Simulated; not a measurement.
Work function of relaxed, unreconstructed slabs of fcc Pd (eV), each level at its own lattice constant:

```csv
face,atoms in the slab,PBE,PBEsol,r²SCAN
(100),8,5.07,?,5.07
(110),12,4.82,4.93,4.80
(111),6,5.22,5.36,5.22
(211),24,4.99,5.11,4.98
```

Estimate the withheld value from the difference of PBEsol and PBE on the other faces.

Differences: (110) 0.11, (111) 0.14, (211) 0.12; mean 0.12. For the (100) face: 5.07 + (0.12) = 5.19 eV. The run gives 5.21 eV.

The lowest value belongs to the (110) face at every level.

Measured: (100) 5.48 ± 0.2 eV (measured, temperature not stated, our sources range from 5.30 to 5.65; as tabulated in Patra et al. (2017), arXiv:1702.08515); (110) 5.07 ± 0.2 eV (measured, temperature not stated, our sources range from 5.07 to 5.20; as tabulated in Patra et al. (2017), arXiv:1702.08515); (111) 5.67 ± 0.1 eV (measured, temperature not stated, our sources range from 5.44 to 5.90; as tabulated in Patra et al. (2017), arXiv:1702.08515).

The program's density-functional and Hartree–Fock values are scalar-relativistic unless marked +SOC, with PAW data made under PBE.

The program is a code for electronic structure.
